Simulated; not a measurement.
# SiNH₃ (triplet): HSE06, B2PLYP, RPA-PBE over a scan of the distance N1–H4 along a hydrogen transfer, cc-pVDZ

Aim: run SiNH₃ (triplet) with these functionals over a scan of the distance N1–H4 along a hydrogen transfer, and hold them against the top wave-function level at the same points.

Program: an electronic-structure code, Gaussian basis. Level of theory: cc-pVDZ, all electrons in the functionals, frozen cores in the correlation of double hybrids and RPA. These are calculated values, not measurements.

To be run: HSE06, B2PLYP, RPA-PBE, at 0.942 Å; 1.012 Å; 1.065 Å; 1.118 Å; 1.170 Å; 1.223 Å; 1.276 Å; 1.328 Å; 1.381 Å.

8 further runs of the same task are left out: 2 for a mislabelled method, 3 that didn't finish, 3 set aside as unsound or not needed.

**1. The geometry**

The geometry derives from fragments relaxed apart (PBE0/def2-TZVP) and kept rigid, so it is no stationary point. A hydrogen atom is moved between rigid fragments.

5 atoms, charge 0, spin multiplicity 3.

Atoms are counted from 1 here; the program's logs count them from 0.

Bond lengths: N1–H2 1.012 Å, N1–H3 1.012 Å, N1–H4 1.012 Å. Angles: H2–N1–H3 107.1°, H2–N1–H4 107.1°, H3–N1–H4 107.1°.

Coordinates:

```xyz
5
H3NSi
N    -1.7655   -0.0126   -0.0197
H    -2.0627    0.9552   -0.0197
H    -2.0627   -0.4149    0.8606
H    -0.7530   -0.0126   -0.0197
Si    1.0555   -0.0126   -0.0197
```

No dispersion term is added. HSE06 is the plane-wave form.

The geometry shown and the zero of energy belong to the point 1.012 Å. The yardstick, UCCSDT(Q), and other wave-function levels (R restricted, U unrestricted, valence and pair active spaces) come from earlier runs.

**2. HSE06, 0.942 Å**

in.yaml

```yaml
crystal:
  periodic: [false, false, false]
  atoms:
    - {symbol: N, position_ang: [-1.763883, -0.012635, -0.019666]}
    - {symbol: H, position_ang: [-2.061163, 0.955198, -0.019665]}
    - {symbol: H, position_ang: [-2.061162, -0.414934, 0.860594]}
    - {symbol: H, position_ang: [-0.821883, -0.012635, -0.019666]}
    - {symbol: Si, position_ang: [1.057117, -0.012634, -0.019666]}
basis:
  gaussian: {orbitals: cc-pVDZ}
magnetization: {spin_polarized: true, initial_magnetization: 2}
hamiltonian: {xc: {name: HSE06}}
```

Launch:

```console
dft run in.yaml --threads 1 --pin off --events-out ev --progress --plain --max-ram 2393MiB
```

Log (excerpt; [...] marks lines left out):

```text
Functional definition: HSE06
  name "HSE06"
  cite "Heyd, Scuseria & Ernzerhof, J. Chem. Phys. 118, 8207 (2003) doi:10.1063/1.1564060"
  cite "Krukau, Vydrov, Izmaylov & Scuseria, J. Chem. Phys. 125, 224106 (2006) doi:10.1063/1.2404663"
  cite "Heyd & Scuseria, J. Chem. Phys. 120, 7274 (2004) doi:10.1063/1.1668634"
  cite "Ernzerhof & Perdew, J. Chem. Phys. 109, 3313 (1998) doi:10.1063/1.476928"
  cite "Perdew, Burke & Ernzerhof, Phys. Rev. Lett. 77, 3865 (1996) doi:10.1103/PhysRevLett.77.3865"
  parent pbe
[...]
  # The whole range is PBE's own exchange, as in plane waves. The composition of these papers is wPBEh.
[...]
449 factors; integrals over basis functions are off by at most 1.1e-3 eV
53 factors; integrals over basis functions are off by at most 9.9e-7 eV
[...]
mean field -9407.22595929 eV, -345.7091775571 hartree, gradient 1.1e-5 eV, S^2 2.005811; 8 other end points of the search recorded, 0 dependent functions left out
reference -9407.22598742 eV, -345.7091785910 hartree; 13, 11 occupied and 34, 36 virtual orbitals, 449 factors
Total energy: -9407.22598742 eV, -345.7091785910 hartree
```

It took 8.5 s on 1 thread of Arm Neoverse V1, shared host.

From the report: ⟨S²⟩ of the determinant 2.006 (pure triplet: 2.00).

**3. HSE06, 1.012 Å**

in.yaml

```yaml
crystal:
  periodic: [false, false, false]
  atoms:
    - {symbol: N, position_ang: [-1.765457, -0.012635, -0.019666]}
    - {symbol: H, position_ang: [-2.062737, 0.955198, -0.019665]}
    - {symbol: H, position_ang: [-2.062737, -0.414934, 0.860594]}
    - {symbol: H, position_ang: [-0.752997, -0.012635, -0.019666]}
    - {symbol: Si, position_ang: [1.055543, -0.012634, -0.019666]}
basis:
  gaussian: {orbitals: cc-pVDZ}
magnetization: {spin_polarized: true, initial_magnetization: 2}
hamiltonian: {xc: {name: HSE06}}
```

Launched as before.

Log (excerpt; [...] marks lines left out):

```text
Functional definition: HSE06
  name "HSE06"
  cite "Heyd, Scuseria & Ernzerhof, J. Chem. Phys. 118, 8207 (2003) doi:10.1063/1.1564060"
  cite "Krukau, Vydrov, Izmaylov & Scuseria, J. Chem. Phys. 125, 224106 (2006) doi:10.1063/1.2404663"
  cite "Heyd & Scuseria, J. Chem. Phys. 120, 7274 (2004) doi:10.1063/1.1668634"
  cite "Ernzerhof & Perdew, J. Chem. Phys. 109, 3313 (1998) doi:10.1063/1.476928"
[...]
449 factors; integrals over basis functions are off by at most 1.3e-3 eV
53 factors; integrals over basis functions are off by at most 9.9e-7 eV
[...]
mean field -9407.35457426 eV, -345.7139040700 hartree, gradient 8.8e-6 eV, S^2 2.006264; 8 other end points of the search recorded, 0 dependent functions left out
reference -9407.35460227 eV, -345.7139050996 hartree; 13, 11 occupied and 34, 36 virtual orbitals, 449 factors
Total energy: -9407.35460227 eV, -345.7139050996 hartree
```

Run time: 8 s. Hardware: 1 thread of Arm Neoverse V1, shared host.

From the report: ⟨S²⟩ of the determinant 2.006 (pure triplet: 2.00).

**4. HSE06, 1.065 Å**

in.yaml

```yaml
crystal:
  periodic: [false, false, false]
  atoms:
    - {symbol: N, position_ang: [-1.766631, -0.012635, -0.019666]}
    - {symbol: H, position_ang: [-2.063911, 0.955198, -0.019665]}
    - {symbol: H, position_ang: [-2.063910, -0.414934, 0.860594]}
    - {symbol: H, position_ang: [-0.701631, -0.012635, -0.019666]}
    - {symbol: Si, position_ang: [1.054369, -0.012634, -0.019666]}
basis:
  gaussian: {orbitals: cc-pVDZ}
magnetization: {spin_polarized: true, initial_magnetization: 2}
hamiltonian: {xc: {name: HSE06}}
```

The command is unchanged.

Log (excerpt; [...] marks lines left out):

```text
Functional definition: HSE06
  name "HSE06"
  cite "Heyd, Scuseria & Ernzerhof, J. Chem. Phys. 118, 8207 (2003) doi:10.1063/1.1564060"
  cite "Krukau, Vydrov, Izmaylov & Scuseria, J. Chem. Phys. 125, 224106 (2006) doi:10.1063/1.2404663"
  cite "Heyd & Scuseria, J. Chem. Phys. 120, 7274 (2004) doi:10.1063/1.1668634"
  cite "Ernzerhof & Perdew, J. Chem. Phys. 109, 3313 (1998) doi:10.1063/1.476928"
[...]
450 factors; integrals over basis functions are off by at most 1.2e-3 eV
53 factors; integrals over basis functions are off by at most 9.9e-7 eV
[...]
mean field -9407.29060505 eV, -345.7115532450 hartree, gradient 1.5e-5 eV, S^2 2.006789; 8 other end points of the search recorded, 0 dependent functions left out
reference -9407.29063298 eV, -345.7115542716 hartree; 13, 11 occupied and 34, 36 virtual orbitals, 450 factors
Total energy: -9407.29063298 eV, -345.7115542716 hartree
```

Run time: 8.5 s. Hardware: 1 thread of Arm Neoverse V1, shared host.

From the report: ⟨S²⟩ of the determinant 2.007 (pure triplet: 2.00).

From 1.012 Å: +0.064 eV.

**5. HSE06, 1.118 Å**

in.yaml

```yaml
crystal:
  periodic: [false, false, false]
  atoms:
    - {symbol: N, position_ang: [-1.767815, -0.012635, -0.019666]}
    - {symbol: H, position_ang: [-2.065095, 0.955198, -0.019665]}
    - {symbol: H, position_ang: [-2.065094, -0.414934, 0.860594]}
    - {symbol: H, position_ang: [-0.649815, -0.012635, -0.019666]}
    - {symbol: Si, position_ang: [1.053185, -0.012634, -0.019666]}
basis:
  gaussian: {orbitals: cc-pVDZ}
magnetization: {spin_polarized: true, initial_magnetization: 2}
hamiltonian: {xc: {name: HSE06}}
```

Launched as before.

Log (excerpt; [...] marks lines left out):

```text
Functional definition: HSE06
  name "HSE06"
  cite "Heyd, Scuseria & Ernzerhof, J. Chem. Phys. 118, 8207 (2003) doi:10.1063/1.1564060"
  cite "Krukau, Vydrov, Izmaylov & Scuseria, J. Chem. Phys. 125, 224106 (2006) doi:10.1063/1.2404663"
  cite "Heyd & Scuseria, J. Chem. Phys. 120, 7274 (2004) doi:10.1063/1.1668634"
  cite "Ernzerhof & Perdew, J. Chem. Phys. 109, 3313 (1998) doi:10.1063/1.476928"
[...]
450 factors; integrals over basis functions are off by at most 1.2e-3 eV
53 factors; integrals over basis functions are off by at most 9.9e-7 eV
[...]
mean field -9407.12998524 eV, -345.7056505759 hartree, gradient 1.5e-5 eV, S^2 2.007655; 8 other end points of the search recorded, 0 dependent functions left out
reference -9407.13001310 eV, -345.7056515998 hartree; 13, 11 occupied and 34, 36 virtual orbitals, 450 factors
Total energy: -9407.13001310 eV, -345.7056515998 hartree
```

Wall time 9 s (1 thread of Arm Neoverse V1, shared host).

From the report: ⟨S²⟩ of the determinant 2.008 (pure triplet: 2.00).

From 1.012 Å: +0.225 eV.

**6. HSE06, 1.170 Å**

in.yaml

```yaml
crystal:
  periodic: [false, false, false]
  atoms:
    - {symbol: N, position_ang: [-1.768977, -0.012635, -0.019666]}
    - {symbol: H, position_ang: [-2.066257, 0.955198, -0.019665]}
    - {symbol: H, position_ang: [-2.066256, -0.414934, 0.860594]}
    - {symbol: H, position_ang: [-0.598977, -0.012635, -0.019666]}
    - {symbol: Si, position_ang: [1.052023, -0.012634, -0.019666]}
basis:
  gaussian: {orbitals: cc-pVDZ}
magnetization: {spin_polarized: true, initial_magnetization: 2}
hamiltonian: {xc: {name: HSE06}}
```

Launched as before.

Log (excerpt; [...] marks lines left out):

```text
Functional definition: HSE06
  name "HSE06"
  cite "Heyd, Scuseria & Ernzerhof, J. Chem. Phys. 118, 8207 (2003) doi:10.1063/1.1564060"
  cite "Krukau, Vydrov, Izmaylov & Scuseria, J. Chem. Phys. 125, 224106 (2006) doi:10.1063/1.2404663"
  cite "Heyd & Scuseria, J. Chem. Phys. 120, 7274 (2004) doi:10.1063/1.1668634"
  cite "Ernzerhof & Perdew, J. Chem. Phys. 109, 3313 (1998) doi:10.1063/1.476928"
[...]
451 factors; integrals over basis functions are off by at most 1.1e-3 eV
53 factors; integrals over basis functions are off by at most 9.9e-7 eV
[...]
mean field -9406.90454523 eV, -345.6973658085 hartree, gradient 3.9e-6 eV, S^2 2.009126; 8 other end points of the search recorded, 0 dependent functions left out
reference -9406.90457306 eV, -345.6973668309 hartree; 13, 11 occupied and 34, 36 virtual orbitals, 451 factors
Total energy: -9406.90457306 eV, -345.6973668309 hartree
```

Wall time 9 s (1 thread of Arm Neoverse V1, shared host).

From the report: ⟨S²⟩ of the determinant 2.009 (pure triplet: 2.00).

From 1.012 Å: +0.450 eV.

**7. HSE06, 1.223 Å**

in.yaml

```yaml
crystal:
  periodic: [false, false, false]
  atoms:
    - {symbol: N, position_ang: [-1.770161, -0.012635, -0.019666]}
    - {symbol: H, position_ang: [-2.067441, 0.955198, -0.019665]}
    - {symbol: H, position_ang: [-2.067440, -0.414934, 0.860594]}
    - {symbol: H, position_ang: [-0.547161, -0.012635, -0.019666]}
    - {symbol: Si, position_ang: [1.050839, -0.012634, -0.019666]}
basis:
  gaussian: {orbitals: cc-pVDZ}
magnetization: {spin_polarized: true, initial_magnetization: 2}
hamiltonian: {xc: {name: HSE06}}
```

Same command.

Log (excerpt; [...] marks lines left out):

```text
Functional definition: HSE06
  name "HSE06"
  cite "Heyd, Scuseria & Ernzerhof, J. Chem. Phys. 118, 8207 (2003) doi:10.1063/1.1564060"
  cite "Krukau, Vydrov, Izmaylov & Scuseria, J. Chem. Phys. 125, 224106 (2006) doi:10.1063/1.2404663"
  cite "Heyd & Scuseria, J. Chem. Phys. 120, 7274 (2004) doi:10.1063/1.1668634"
  cite "Ernzerhof & Perdew, J. Chem. Phys. 109, 3313 (1998) doi:10.1063/1.476928"
[...]
451 factors; integrals over basis functions are off by at most 1.1e-3 eV
53 factors; integrals over basis functions are off by at most 9.9e-7 eV
[...]
mean field -9406.62532348 eV, -345.6871045983 hartree, gradient 3.6e-6 eV, S^2 2.011290; 8 other end points of the search recorded, 0 dependent functions left out
reference -9406.62535137 eV, -345.6871056234 hartree; 13, 11 occupied and 34, 36 virtual orbitals, 451 factors
Total energy: -9406.62535137 eV, -345.6871056234 hartree
```

Wall time 9.5 s (1 thread of Arm Neoverse V1, shared host).

From the report: ⟨S²⟩ of the determinant 2.011 (pure triplet: 2.00).

From 1.012 Å: +0.729 eV.

**8. HSE06, 1.276 Å**

in.yaml

```yaml
crystal:
  periodic: [false, false, false]
  atoms:
    - {symbol: N, position_ang: [-1.771345, -0.012635, -0.019666]}
    - {symbol: H, position_ang: [-2.068625, 0.955198, -0.019665]}
    - {symbol: H, position_ang: [-2.068624, -0.414934, 0.860594]}
    - {symbol: H, position_ang: [-0.495345, -0.012635, -0.019666]}
    - {symbol: Si, position_ang: [1.049655, -0.012634, -0.019666]}
basis:
  gaussian: {orbitals: cc-pVDZ}
magnetization: {spin_polarized: true, initial_magnetization: 2}
hamiltonian: {xc: {name: HSE06}}
```

The command is unchanged.

Log (excerpt; [...] marks lines left out):

```text
Functional definition: HSE06
  name "HSE06"
  cite "Heyd, Scuseria & Ernzerhof, J. Chem. Phys. 118, 8207 (2003) doi:10.1063/1.1564060"
  cite "Krukau, Vydrov, Izmaylov & Scuseria, J. Chem. Phys. 125, 224106 (2006) doi:10.1063/1.2404663"
  cite "Heyd & Scuseria, J. Chem. Phys. 120, 7274 (2004) doi:10.1063/1.1668634"
  cite "Ernzerhof & Perdew, J. Chem. Phys. 109, 3313 (1998) doi:10.1063/1.476928"
[...]
451 factors; integrals over basis functions are off by at most 1.2e-3 eV
52 factors; integrals over basis functions are off by at most 9.9e-7 eV
[...]
mean field -9406.31422577 eV, -345.6756719684 hartree, gradient 5.9e-6 eV, S^2 2.009863; 8 other end points of the search recorded, 0 dependent functions left out
reference -9406.31425413 eV, -345.6756730105 hartree; 13, 11 occupied and 34, 36 virtual orbitals, 451 factors
Total energy: -9406.31425413 eV, -345.6756730105 hartree
```

Wall time 11 s (1 thread of Arm Neoverse V1, shared host).

From the report: ⟨S²⟩ of the determinant 2.010 (pure triplet: 2.00).

From 1.012 Å: +1.040 eV.

**9. HSE06, 1.328 Å**

in.yaml

```yaml
crystal:
  periodic: [false, false, false]
  atoms:
    - {symbol: N, position_ang: [-1.772507, -0.012635, -0.019666]}
    - {symbol: H, position_ang: [-2.069787, 0.955198, -0.019665]}
    - {symbol: H, position_ang: [-2.069786, -0.414934, 0.860594]}
    - {symbol: H, position_ang: [-0.444507, -0.012635, -0.019666]}
    - {symbol: Si, position_ang: [1.048493, -0.012634, -0.019666]}
basis:
  gaussian: {orbitals: cc-pVDZ}
magnetization: {spin_polarized: true, initial_magnetization: 2}
hamiltonian: {xc: {name: HSE06}}
```

Launched as before.

Log (excerpt; [...] marks lines left out):

```text
Functional definition: HSE06
  name "HSE06"
  cite "Heyd, Scuseria & Ernzerhof, J. Chem. Phys. 118, 8207 (2003) doi:10.1063/1.1564060"
  cite "Krukau, Vydrov, Izmaylov & Scuseria, J. Chem. Phys. 125, 224106 (2006) doi:10.1063/1.2404663"
  cite "Heyd & Scuseria, J. Chem. Phys. 120, 7274 (2004) doi:10.1063/1.1668634"
  cite "Ernzerhof & Perdew, J. Chem. Phys. 109, 3313 (1998) doi:10.1063/1.476928"
[...]
452 factors; integrals over basis functions are off by at most 1.4e-3 eV
52 factors; integrals over basis functions are off by at most 9.9e-7 eV
[...]
mean field -9406.01537131 eV, -345.6646892694 hartree, gradient 8.4e-6 eV, S^2 2.020066; 8 other end points of the search recorded, 0 dependent functions left out
reference -9406.01540105 eV, -345.6646903625 hartree; 13, 11 occupied and 34, 36 virtual orbitals, 452 factors
Total energy: -9406.01540105 eV, -345.6646903625 hartree
```

It took 10 s on 1 thread of Arm Neoverse V1, shared host.

From the report: ⟨S²⟩ of the determinant 2.020 (pure triplet: 2.00).

From 1.012 Å: +1.339 eV.

**10. HSE06, 1.381 Å**

in.yaml

```yaml
crystal:
  periodic: [false, false, false]
  atoms:
    - {symbol: N, position_ang: [-1.773691, -0.012635, -0.019666]}
    - {symbol: H, position_ang: [-2.070971, 0.955198, -0.019665]}
    - {symbol: H, position_ang: [-2.070970, -0.414934, 0.860594]}
    - {symbol: H, position_ang: [-0.392691, -0.012635, -0.019666]}
    - {symbol: Si, position_ang: [1.047309, -0.012634, -0.019666]}
basis:
  gaussian: {orbitals: cc-pVDZ}
magnetization: {spin_polarized: true, initial_magnetization: 2}
hamiltonian: {xc: {name: HSE06}}
```

Launched as before.

Log (excerpt; [...] marks lines left out):

```text
Functional definition: HSE06
  name "HSE06"
  cite "Heyd, Scuseria & Ernzerhof, J. Chem. Phys. 118, 8207 (2003) doi:10.1063/1.1564060"
  cite "Krukau, Vydrov, Izmaylov & Scuseria, J. Chem. Phys. 125, 224106 (2006) doi:10.1063/1.2404663"
  cite "Heyd & Scuseria, J. Chem. Phys. 120, 7274 (2004) doi:10.1063/1.1668634"
  cite "Ernzerhof & Perdew, J. Chem. Phys. 109, 3313 (1998) doi:10.1063/1.476928"
[...]
453 factors; integrals over basis functions are off by at most 1.1e-3 eV
52 factors; integrals over basis functions are off by at most 9.9e-7 eV
[...]
mean field -9405.75001109 eV, -345.6549374611 hartree, gradient 4.4e-6 eV, S^2 2.036441; 7 other end points of the search recorded, 0 dependent functions left out
reference -9405.75004092 eV, -345.6549385573 hartree; 13, 11 occupied and 34, 36 virtual orbitals, 453 factors
Total energy: -9405.75004092 eV, -345.6549385573 hartree
```

Wall time 8.5 s (1 thread of Arm Neoverse V1, shared host).

From the report: ⟨S²⟩ of the determinant 2.036 (pure triplet: 2.00).

From 1.012 Å: +1.605 eV.

(Continued in part 2 of 3.)
